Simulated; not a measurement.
# SiH₄+ (doublet): one geometry, many settings at distance Si1–H3 = 2.796 Å

What do other methods and options give for SiH₄+ (doublet) at this geometry, and how long do they take?

The runs use an electronic-structure code, Gaussian basis; the settings change from run to run.

19 further runs of the same task are left out: 14 that didn't finish, 5 set aside as unsound or not needed.

## (1) The geometry

The geometry derives from a PBE0/def2-TZVP stationary point (not a proven minimum). One bond is set to the value named and the two fragments are kept rigid.

5 atoms, charge 1, spin multiplicity 2.

Atoms are counted from 1 here; the program's logs count them from 0.

Bond lengths: Si1–H2 1.538 Å, Si1–H4 1.538 Å, Si1–H5 1.538 Å. Angles: H2–Si1–H4 90.0°, H2–Si1–H5 180.0°, H4–Si1–H5 90.0°.

Coordinates:

```xyz
5
charge 1, multiplicity 2
Si    0.00043    0.02783   -0.02801
H    -0.01073    1.11869    1.05577
H    -0.03019   -1.94283    1.95521
H     0.01728    1.11166   -1.11875
H     0.01160   -1.06303   -1.11179
```

## (2) NEVPT2(3,6)/6-31G

File in.yaml:

```yaml
crystal:
  periodic: [false, false, false]
  atoms:
    - {symbol: Si, position_ang: [0.000433, 0.027832, -0.028009]}
    - {symbol: H, position_ang: [-0.010734, 1.118690, 1.055771]}
    - {symbol: H, position_ang: [-0.030192, -1.942833, 1.955211]}
    - {symbol: H, position_ang: [0.017276, 1.111662, -1.118745]}
    - {symbol: H, position_ang: [0.011599, -1.063027, -1.111789]}
basis:
  gaussian: {orbitals: 6-31G}
total_charge: 1
magnetization: {spin_polarized: false, initial_magnetization: 1}
correlation: {method: sc_nevpt2, electrons: all, active_space: {window: {electrons: 3, orbitals: 6}}}
scf: {lower_state_search: light}
output: {forces: true}
```

Started as:

```console
dft run in.yaml --threads 1 --pin off --events-out ev --progress --plain --max-ram 2393MiB
```

The program printed:

```text
Functional definition: HF
  name "HF"
  cite "Fock, Z. Phys. 61, 126 (1930) doi:10.1007/BF01340294"
  parent pbe
  exchange = exact_x
  correlation = 0
268 factors; integrals over basis functions are off by at most 2.1e-4 eV
mean field evaluation 1: about -7909.7955 eV, gradient 8.2e0 eV
mean field evaluation 2: about -7909.7962 eV, gradient 8.2e0 eV
mean field evaluation 4: about -7910.9521 eV, gradient 7.8e-1 eV
mean field evaluation 8: about -7910.9664 eV, gradient 3.4e-5 eV
mean field -7910.96640716 eV, -290.7226532176 hartree, gradient 2.2e-6 eV, S^2 0.750000; 0 other end points of the search recorded, 0 dependent functions left out
reference -7910.96640716 eV, -290.7226532176 hartree; 9, 8 occupied and 12, 13 virtual orbitals, 268 factors
state -7911.60546550 eV, -290.7461381782 hartree
state -7911.60546550 eV, -290.7461381782 hartree; corrected -7912.61759941 eV, -290.7833334134 hartree
state -7911.49958599 eV, -290.7422471782 hartree
state -7911.49958599 eV, -290.7422471782 hartree; corrected -7912.52955654 eV, -290.7800978978 hartree
state -7911.60546550 eV, -290.7461381782 hartree; corrected -7912.61759941 eV, -290.7833334134 hartree
the calculation of the forces begins
WARN: the results are in doubt because the forces break the atoms' symmetry
Total energy: -7912.61759941 eV, -290.7833334134 hartree
Atom 0 at     0.000433     0.027832    -0.028009 Å, force     0.044320     2.270072    -2.986041 eV/Å
Atom 1 at    -0.010734     1.118690     1.055771 Å, force    -0.014319    -1.318418     0.848157 eV/Å
Atom 2 at    -0.030192    -1.942833     1.955211 Å, force    -0.001629    -0.105237     0.105379 eV/Å
Atom 3 at     0.017276     1.111662    -1.118745 Å, force    -0.005274    -0.251023     0.359184 eV/Å
Atom 4 at     0.011599    -1.063027    -1.111789 Å, force    -0.023097    -0.595393     1.673321 eV/Å
Dipole moment:    -0.001480    -0.084713     0.097972 e Å
In doubt: the forces break the atoms' symmetry
```

It took 0.75 s on 1 thread of Intel Xeon 6975P-C, shared host.

From the report: 55 determinants; active occupations 1.96, 1.00, 0.04, 0.00, 0.00, 0.00. The program marks this result as in doubt; its last lines say why.

## (3) MRCISD+Q(7,6)/6-31G

in.yaml: that of step 2 with these lines changed.

```diff
@@ -12,4 +12,3 @@
 magnetization: {spin_polarized: false, initial_magnetization: 1}
-correlation: {method: sc_nevpt2, electrons: all, active_space: {window: {electrons: 3, orbitals: 6}}}
-scf: {lower_state_search: light}
-output: {forces: true}
+correlation: {method: fic_mrcisd_q, electrons: outside_noble_gas, active_space: {window: {electrons: 7, orbitals: 6}}}
+accuracy: high
```

The command is unchanged.

The program printed:

```text
Functional definition: HF
  name "HF"
  cite "Fock, Z. Phys. 61, 126 (1930) doi:10.1007/BF01340294"
  parent pbe
  exchange = exact_x
  correlation = 0
469 factors; integrals over basis functions are off by at most 3.4e-9 eV
mean field evaluation 1: about -7909.7948 eV, gradient 8.2e0 eV
mean field evaluation 2: about -7909.7961 eV, gradient 8.2e0 eV
mean field evaluation 4: about -7910.9521 eV, gradient 7.8e-1 eV
mean field evaluation 8: about -7910.9665 eV, gradient 3.4e-5 eV
mean field -7910.96647857 eV, -290.7226558417 hartree, gradient 7.4e-8 eV, S^2 0.750000; 0 other end points of the search recorded, 0 dependent functions left out
reference -7910.96647857 eV, -290.7226558417 hartree; 9, 8 occupied and 12, 13 virtual orbitals, 469 factors
state -7912.12190621 eV, -290.7651170242 hartree
contracted CI cycle   1: correlation 0.00000000 eV, 0.0000000000 hartree, residual 6.11e0 eV
contracted CI cycle   2: correlation -0.85224719 eV, -0.0313195065 hartree, residual 1.51e0 eV
contracted CI cycle   3: correlation -0.90627207 eV, -0.0333048843 hartree, residual 4.95e-1 eV
contracted CI cycle   4: correlation -0.91138430 eV, -0.0334927552 hartree, residual 1.31e-1 eV
contracted CI cycle   5: correlation -0.91170394 eV, -0.0335045019 hartree, residual 3.34e-2 eV
contracted CI cycle   6: correlation -0.91172661 eV, -0.0335053350 hartree, residual 1.05e-2 eV
contracted CI cycle   7: correlation -0.91172914 eV, -0.0335054281 hartree, residual 3.29e-3 eV
contracted CI cycle   8: correlation -0.91172940 eV, -0.0335054373 hartree, residual 1.12e-3 eV
contracted CI cycle   9: correlation -0.91172943 eV, -0.0335054385 hartree, residual 4.11e-4 eV
contracted CI cycle  10: correlation -0.91172943 eV, -0.0335054387 hartree, residual 1.48e-4 eV
contracted CI cycle  11: correlation -0.91172943 eV, -0.0335054387 hartree, residual 5.62e-5 eV
contracted CI cycle  12: correlation -0.91172943 eV, -0.0335054387 hartree, residual 1.84e-5 eV
contracted CI cycle  13: correlation -0.91172943 eV, -0.0335054387 hartree, residual 5.37e-6 eV
state -7912.12190621 eV, -290.7651170242 hartree; corrected -7913.05856429 eV, -290.7995385738 hartree
state -7912.06977023 eV, -290.7632010625 hartree
contracted CI cycle   1: correlation 0.00000000 eV, 0.0000000000 hartree, residual 6.22e0 eV
contracted CI cycle   2: correlation -0.86901889 eV, -0.0319358551 hartree, residual 1.81e0 eV
contracted CI cycle   3: correlation -0.93832447 eV, -0.0344827881 hartree, residual 5.67e-1 eV
contracted CI cycle   4: correlation -0.94427502 eV, -0.0347014669 hartree, residual 1.74e-1 eV
contracted CI cycle   5: correlation -0.94481727 eV, -0.0347213942 hartree, residual 4.31e-2 eV
contracted CI cycle   6: correlation -0.94485470 eV, -0.0347227696 hartree, residual 1.29e-2 eV
contracted CI cycle   7: correlation -0.94485845 eV, -0.0347229076 hartree, residual 4.01e-3 eV
contracted CI cycle   8: correlation -0.94485883 eV, -0.0347229215 hartree, residual 1.47e-3 eV
contracted CI cycle   9: correlation -0.94485888 eV, -0.0347229235 hartree, residual 5.88e-4 eV
contracted CI cycle  10: correlation -0.94485889 eV, -0.0347229238 hartree, residual 2.02e-4 eV
contracted CI cycle  11: correlation -0.94485889 eV, -0.0347229239 hartree, residual 6.86e-5 eV
contracted CI cycle  12: correlation -0.94485889 eV, -0.0347229239 hartree, residual 2.39e-5 eV
state -7912.06977023 eV, -290.7632010625 hartree; corrected -7913.04056435 eV, -290.7988770882 hartree
state -7912.12190621 eV, -290.7651170242 hartree; corrected -7913.05856429 eV, -290.7995385738 hartree
1 active orbitals were swapped for others, from the solution at -7912.06975550 eV, -290.7632005212 hartree to that at -7912.12188692 eV, -290.7651163156 hartree; typed "places" are swapped only where nearly empty or full, and so, without "given_window_search", are "orbital_numbers", "shells" and a window whose orbitals a file names under [Active]
Total energy: -7913.05856429 eV, -290.7995385738 hartree
```

Run time: 1.4 s. Hardware: 1 thread of Intel Xeon 6975P-C, shared host.

From the report: 152 determinants; active occupations 2.00, 1.96, 1.95, 1.00, 0.06, 0.02.

## (4) CISD/def2-TZVP

in.yaml: that of step 3 with these lines changed.

```diff
@@ -9,6 +9,6 @@
 basis:
-  gaussian: {orbitals: 6-31G}
+  gaussian: {orbitals: def2-TZVP}
 total_charge: 1
 magnetization: {spin_polarized: false, initial_magnetization: 1}
-correlation: {method: fic_mrcisd_q, electrons: outside_noble_gas, active_space: {window: {electrons: 7, orbitals: 6}}}
+correlation: {active_space: {ras: {orbitals: [3, 1, 52], electrons: 7, max_holes: 2, max_particles: 2}, fixed_orbitals: true}}
 accuracy: high
```

The command is unchanged.

The program printed:

```text
Functional definition: HF
  name "HF"
  cite "Fock, Z. Phys. 61, 126 (1930) doi:10.1007/BF01340294"
  parent pbe
  exchange = exact_x
  correlation = 0
1087 factors; integrals over basis functions are off by at most 3.9e-9 eV
mean field evaluation 1: about -7911.2425 eV, gradient 1.1e1 eV
mean field evaluation 2: about -7911.2385 eV, gradient 1.1e1 eV
mean field evaluation 4: about -7912.7829 eV, gradient 1.2e0 eV
mean field evaluation 8: about -7912.7969 eV, gradient 2.5e-4 eV
mean field evaluation 16: about -7912.7969 eV, gradient 1.8e-8 eV
mean field -7912.79694949 eV, -290.7899244075 hartree, gradient 1.8e-8 eV, S^2 0.750000; 0 other end points of the search recorded, 0 dependent functions left out
reference -7912.79694949 eV, -290.7899244075 hartree; 9, 8 occupied and 52, 53 virtual orbitals, 1087 factors
state -7916.20680937 eV, -290.9152344467 hartree
Total energy: -7916.20680937 eV, -290.9152344467 hartree
```

Wall time 1.4 s (1 thread of Intel Xeon 6975P-C, shared host).

From the report: 19,387 determinants.

## (5) BCCD(T) on UHF/def2-mTZVP

File in.yaml:

```yaml
crystal:
  periodic: [false, false, false]
  atoms:
    - {symbol: Si, position_ang: [0.000433, 0.027832, -0.028009]}
    - {symbol: H, position_ang: [-0.010734, 1.118690, 1.055771]}
    - {symbol: H, position_ang: [-0.030192, -1.942833, 1.955211]}
    - {symbol: H, position_ang: [0.017276, 1.111662, -1.118745]}
    - {symbol: H, position_ang: [0.011599, -1.063027, -1.111789]}
basis:
  gaussian: {orbitals: def2-mTZVP}
total_charge: 1
magnetization: {spin_polarized: true, initial_magnetization: 1}
hamiltonian: {pseudopotentials: {relativity: scalar}}
correlation: {method: bccd_t, electrons: valence, diis_vectors: 2}
output: {forces: true}
```

Launched as before.

The program printed:

```text
Functional definition: HF
  name "HF"
  cite "Fock, Z. Phys. 61, 126 (1930) doi:10.1007/BF01340294"
  parent pbe
  exchange = exact_x
  correlation = 0
329 factors; integrals over basis functions are off by at most 7.7e-4 eV
mean field evaluation 1: about -7925.7658 eV, gradient 8.0e0 eV
mean field evaluation 2: about -7925.7656 eV, gradient 8.0e0 eV
mean field evaluation 4: about -7927.1440 eV, gradient 8.3e-1 eV
mean field evaluation 8: about -7927.1643 eV, gradient 3.4e-3 eV
mean field evaluation 16: about -7927.1643 eV, gradient 1.6e-6 eV
mean field evaluation 32: about -7924.2677 eV, gradient 2.0e-1 eV
mean field -7927.16434703 eV, -291.3179165282 hartree, gradient 1.6e-6 eV, S^2 0.754275; 2 other end points of the search recorded, 0 dependent functions left out
determinant -7927.16434703 eV, -291.3179165282 hartree, with singles and doubles -7929.75962490 eV, -291.4132912310 hartree
determinant -7924.43035014 eV, -291.2174439959 hartree, with singles and doubles -7926.76946534 eV, -291.3034048940 hartree
determinant -7924.26832709 eV, -291.2114897586 hartree, with singles and doubles -7926.44526150 eV, -291.2914906224 hartree
5 core orbitals not correlated: weight in the atoms' cores, before any rotation towards them, 1.000 or more for the frozen orbitals, at most 0.000 for the correlated occupied ones
reference -7927.16434703 eV, -291.3179165282 hartree; 4, 3 occupied and 25, 26 virtual orbitals, 329 factors
second order -1.91535343 eV of doubles, -0.00000000 eV of singles
cycle   1  -2.57984996 eV  change   -7.0e-2 eV  update   1.5e-2
cycle   2  -2.58667802 eV  change   -6.8e-3 eV  update   4.6e-3
cycle   3  -2.58912602 eV  change   -2.4e-3 eV  update   1.6e-3
cycle   4  -2.58953178 eV  change   -4.1e-4 eV  update   7.5e-4
cycle   5  -2.58963239 eV  change   -1.0e-4 eV  update   3.9e-4
cycle   6  -2.58969579 eV  change   -6.3e-5 eV  update   2.0e-4
cycle   7  -2.58972115 eV  change   -2.5e-5 eV  update   1.2e-4
cycle   8  -2.58973401 eV  change   -1.3e-5 eV  update   7.0e-5
cycle   9  -2.58973276 eV  change    1.3e-6 eV  update   4.3e-5
cycle  10  -2.58973014 eV  change    2.6e-6 eV  update   2.8e-5
cycle  11  -2.58972751 eV  change    2.6e-6 eV  update   1.6e-5
cycle  12  -2.58972650 eV  change    1.0e-6 eV  update   1.0e-5
cycle  13  -2.58972553 eV  change    9.6e-7 eV  update   7.4e-6
cycle  14  -2.58972486 eV  change    6.7e-7 eV  update   5.4e-6
cycle  15  -2.58972417 eV  change    6.9e-7 eV  update   4.0e-6
cycle  16  -2.58972369 eV  change    4.8e-7 eV  update   2.7e-6
cycle  17  -2.58972327 eV  change    4.2e-7 eV  update   1.8e-6
cycle  18  -2.58972307 eV  change    2.0e-7 eV  update   1.2e-6
perturbative correction -0.05607916 eV, -0.0020608713 hartree
the calculation of the forces begins
Total energy: -7929.81014926 eV, -291.4151479670 hartree
Relativity: scalar
Atom 0 at     0.000433     0.027832    -0.028009 Å, force     0.040759     2.622809    -2.639519 eV/Å
Atom 1 at    -0.010734     1.118690     1.055771 Å, force    -0.011105    -1.539346     0.554791 eV/Å
Atom 2 at    -0.030192    -1.942833     1.955211 Å, force    -0.000741    -0.047667     0.047971 eV/Å
Atom 3 at     0.017276     1.111662    -1.118745 Å, force    -0.007628    -0.490870     0.493998 eV/Å
Atom 4 at     0.011599    -1.063027    -1.111789 Å, force    -0.021285    -0.544925     1.542759 eV/Å
Dipole moment:    -0.001450    -0.093297     0.093892 e Å
```

Run time: 1.4 s. Hardware: 1 thread of Intel Xeon 6975P-C, shared host.

From the report: ⟨S²⟩ of the determinant 0.754 (pure doublet: 0.75); correlation -2.6458 eV; largest double amplitude 0.10.

(Part 1 of 2 ends here.)
